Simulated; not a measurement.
# AlBH2 (triplet): inputs that go wrong at scale of all distances = 1.743

3 inputs are run for AlBH2 (triplet) as typed; the log has to tell whether the result can be used and what must change.

Method: the settings change from run to run; program: unnamed code, Gaussian basis.

14 further runs of the same task are left out: 13 that didn't finish, 1 set aside as unsound or not needed. Runs told in other sessions of the task aren't counted.

### Step 1. The geometry

The geometry derives from a PBE0/def2-TZVP stationary point (not a proven minimum). All distances are scaled together.

4 atoms, charge 0, spin multiplicity 3.

Atoms are counted from 1 here; the program's logs count them from 0.

No contacts short enough for the rule that draws bonds.

### Step 2. Try 1

in.yaml reads:

```yaml
crystal:
  periodic: [false, false, false]
  atoms:
    - {symbol: B, position_ang: [0.000000, 0.000000, 2.385969]}
    - {symbol: Al, position_ang: [0.000000, 0.000000, -1.201608]}
    - {symbol: H, position_ang: [0.000000, 1.878278, 3.287166]}
    - {symbol: H, position_ang: [0.000000, -1.878278, 3.287166]}
basis:
  gaussian: {orbitals: "6-31G*"}
magnetization: {spin_polarized: false, initial_magnetization: 2}
hamiltonian: {xc: pbe0}
correlation: {method: fic_mrcisd_q, electrons: outside_noble_gas, active_space: {window: {electrons: 4, orbitals: 4}}}
scf: {lower_state_search: light}
```

Launch:

```sh
$ dft run in.yaml --threads 1 --pin off --events-out ev --progress --plain --max-ram 2393MiB
```

Output:

```text
Error: invalid value for `correlation.active_space`: it starts from restricted Hartree–Fock orbitals; set hamiltonian.xc: hf without magnetization.spin_polarized
```

Run time: 0.03 s. Hardware: 1 thread of Arm Neoverse V1, shared host.

**Diagnosis.** The run was refused. An active space is asked on a functional's orbitals. To mend it, start from Hartree-Fock.

### Step 3. Try 2

in.yaml reads:

```yaml
crystal:
  periodic: [false, false, false]
  atoms:
    - {symbol: B, position_ang: [0.000000, 0.300000, -1.201608]}
    - {symbol: Al, position_ang: [0.000000, 0.000000, -1.201608]}
    - {symbol: H, position_ang: [0.000000, 1.878278, 3.287166]}
    - {symbol: H, position_ang: [0.000000, -1.878278, 3.287166]}
basis:
  gaussian: {orbitals: 6-31G}
magnetization: {spin_polarized: false, initial_magnetization: 2}
correlation: {active_space: {window: {electrons: 2, orbitals: 6}, fixed_orbitals: true}}
accuracy: high
output: {forces: true}
```

The command is unchanged.

Output (excerpt; [...] marks lines left out):

```text
Functional definition: HF
  name "HF"
  cite "Fock, Z. Phys. 61, 126 (1930) doi:10.1007/BF01340294"
  parent pbe
[...]
517 factors; integrals over basis functions are off by at most 3.9e-9 eV
[...]
mean field -6402.58283567 eV, -235.2905793842 hartree, gradient 2.3e-8 eV, S^2 2.000000; 13 other end points of the search recorded, 0 dependent functions left out
reference -6402.58283567 eV, -235.2905793842 hartree; 11, 9 occupied and 15, 17 virtual orbitals, 517 factors
state -6402.58283571 eV, -235.2905793858 hartree
[...]
Total energy: -6402.58283571 eV, -235.2905793858 hartree
Atom 0 at     0.000000     0.300000    -1.201608 Å, force    -0.000000  5965.689395    -0.189150 eV/Å
Atom 1 at     0.000000     0.000000    -1.201608 Å, force     0.000000 -5965.697664     0.250253 eV/Å
Atom 2 at     0.000000     1.878278     3.287166 Å, force     0.000000    -0.000031    -0.005566 eV/Å
Atom 3 at     0.000000    -1.878278     3.287166 Å, force     0.000000     0.008300    -0.055537 eV/Å
Dipole moment:     0.000000    -0.626666     0.302413 e Å
```

It took 2 s on 1 thread of Arm Neoverse V1, shared host.

What is wrong: The run converged, which proves nothing about the input. One atom lies on top of another. The shortest distance is 0.30 Å, against 2.08 Å in the geometry of step 1. Its energy belongs to another geometry. To mend it, restore its position.

### Step 4. Try 3

in.yaml reads:

```yaml
crystal:
  periodic: [false, false, false]
  atoms:
    - {symbol: B, position_ang: [0.000000, 0.000000, 2.385969]}
    - {symbol: Al, position_ang: [0.000000, 0.000000, -1.201608]}
    - {symbol: H, position_ang: [0.000000, 1.878278, 3.287166]}
    - {symbol: H, position_ang: [0.000000, -1.878278, 3.287166]}
basis:
  gaussian: {orbitals: 6-31G}
magnetization: {spin_polarized: false, initial_magnetization: 2}
correlation: {active_space: {window: {electrons: 4, orbitals: 4}, places: [1, 2]}}
accuracy: high
scf: {lower_state_search: off}
```

Launched as before.

Output:

```text
Error: invalid value for `correlation.active_space`: name one of window, places and ras
```

Wall time 0.03 s (1 thread of Arm Neoverse V1, shared host).

What is wrong: The run was refused. The active space is defined twice. Fix: keep one definition.

### Step 5. How the runs ended

```tsv
try	level	ended	cause	time
1	MRCISD+Q(4,4)/6-31G*	refused	an active space is asked on a functional's orbitals	0.03 s
2	CASCI(2,6)/6-31G	converged	one atom lies on top of another	2 s
3	CASSCF(4,4)/6-31G	refused	the active space is defined twice	0.03 s
```

2 refused, 1 converged. The input that converges on a wrong geometry or spin is the dangerous one: no error points at it, so geometry and ⟨S²⟩ have to be checked.
